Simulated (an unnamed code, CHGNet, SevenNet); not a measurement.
**Zinc-blende AlSb, enthalpy of formation**

Reference value: -0.260 ± 0.005 eV/atom (measured, 298 K, copied from a table, unchecked, not corrected to a static lattice; as tabulated in Wang et al. (2021), doi:10.1038/s41598-021-94550-5).

```
level (code)     value (eV/atom)
---------------  ---------------
CHGNet-r²SCAN             -0.246
SevenNet-0                -0.185
SevenNet-l3i5             -0.177
LDA (unnamed code)                 ___
PBE (unnamed code)              -0.175
PBEsol (unnamed code)              ___
r²SCAN (unnamed code)              ___
HSE06 (unnamed code)            -0.290
PBE0 (unnamed code)             -0.311
```

### Question
Complete the blanks.

### Answer

- LDA (unnamed code), value (eV/atom): -0.151
- PBEsol (unnamed code), value (eV/atom): -0.121
- r²SCAN (unnamed code), value (eV/atom): -0.271

Differences against the reference: CHGNet-r²SCAN +0.014 eV/atom, SevenNet-0 +0.075 eV/atom, SevenNet-l3i5 +0.083 eV/atom, LDA +0.109 eV/atom, PBE +0.085 eV/atom, PBEsol +0.139 eV/atom, r²SCAN -0.011 eV/atom, HSE06 -0.030 eV/atom, PBE0 -0.051 eV/atom.

Once the reference is moved by up to 0.100 eV/atom (a margin picked here for doubts on the reference and the settings, and for temperature and zero-point motion) and values within 0.010 eV/atom count as equal, the nearest can be r²SCAN (-0.011 eV/atom), CHGNet-r²SCAN (+0.014 eV/atom), HSE06 (-0.030 eV/atom), PBE0 (-0.051 eV/atom), SevenNet-0 (+0.075 eV/atom), SevenNet-l3i5 (+0.083 eV/atom), PBE (+0.085 eV/atom) or LDA (+0.109 eV/atom).

The reference isn't brought to a static lattice, while the calculations are for one, so the differences are not the levels' errors alone.  Density-functional levels without +SOC have no spin–orbit coupling, which shifts binding energies of heavy elements. PBE: an element that serves as reference has a cell well above its measured volume. Each level is taken at its own relaxed cell. Cutoffs and k meshes differ between the levels. The unnamed code's density-functional and Hartree–Fock values are scalar-relativistic unless marked +SOC, with PAW data made under PBE.

Machine-learned potentials (CHGNet-r²SCAN, SevenNet-0, SevenNet-l3i5) are trained on DFT data: a solid inside that data is no test of them.

Differences are worked out from the printed values.
